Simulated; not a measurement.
**YPb3: competing structures**

Method: DFT PBE, scalar-relativistic, plane waves, PAW. Settings: cutoff 420 eV, Γ-centred meshes no coarser than 0.19 Å⁻¹ for metals and 0.3 Å⁻¹ for insulators (2π included), Gaussian smearing.

Temperature and zero-point effects are left out. Larger cells and other orderings weren't all tried, so the list isn't exhaustive. The k mesh leaves about 4 meV/atom of noise in metals. Spin–orbit coupling is left out. No run is spin-polarised.

```csv
#,started from,space group,atoms,V (Å³/atom),ΔE (meV/atom),gap on mesh (eV)
1,database cell,Pm-3m (No. 221),4,29.4,0,0.00
2,Ni3Sn (D0_19) type,P6_3/mmc (No. 194),8,29.7,24,0.00
3,A15 type,Pm-3n (No. 223),8,30.1,144,0.00
4,BiF3 (D0_3) type,Fm-3m (No. 225),4,30.8,172,0.00
5,anti-Na3As type,P6_3/mmc (No. 194),8,32.3,212,0.00
```

The lowest structure: Space group Pm-3m (No. 221), cubic, a = 4.899 Å. Around Y lie 12 Pb at 3.46 Å; Pb is coordinated by 4 Y at 3.46 Å and 8 Pb at 3.46 Å. Its energy against the elements is -0.29 eV/atom. Energies over the elements count from the lowest elemental structures computed at the same level, with no empirical corrections.

```
Y Pb
1.0
     4.89861    0.00000    0.00000
     0.00000    4.89861    0.00000
     0.00000    0.00000    4.89861
Y Pb
1 3
Direct
  0.00000 0.00000 0.00000
  0.00000 0.50000 0.50000
  0.50000 0.00000 0.50000
  0.50000 0.50000 0.00000
```

The second: Space group P6_3/mmc (No. 194), hexagonal, a = 6.742 Å, c = 6.043 Å. Around Y lie 6 Pb at 3.37 Å and 6 Pb at 3.59 Å; around Pb lie 4 Pb at 3.37–3.38 Å, 2 Y at 3.37 Å, 2 Y at 3.59 Å and 4 Pb at 3.60 Å.

Cost: 9 of the runs behind this needed 3.5 s to 3.3 min of wall time each (median 47 s), on one thread of various Arm Neoverse and Intel Xeon processors (where recorded). Launch command of the longest: `dft run input.yaml --threads 1 --pin off --max-ram 2560MiB --backend cpu --events-out ev --progress --plain --runs-dir out`. Some hosts were shared, and the program was a development build.
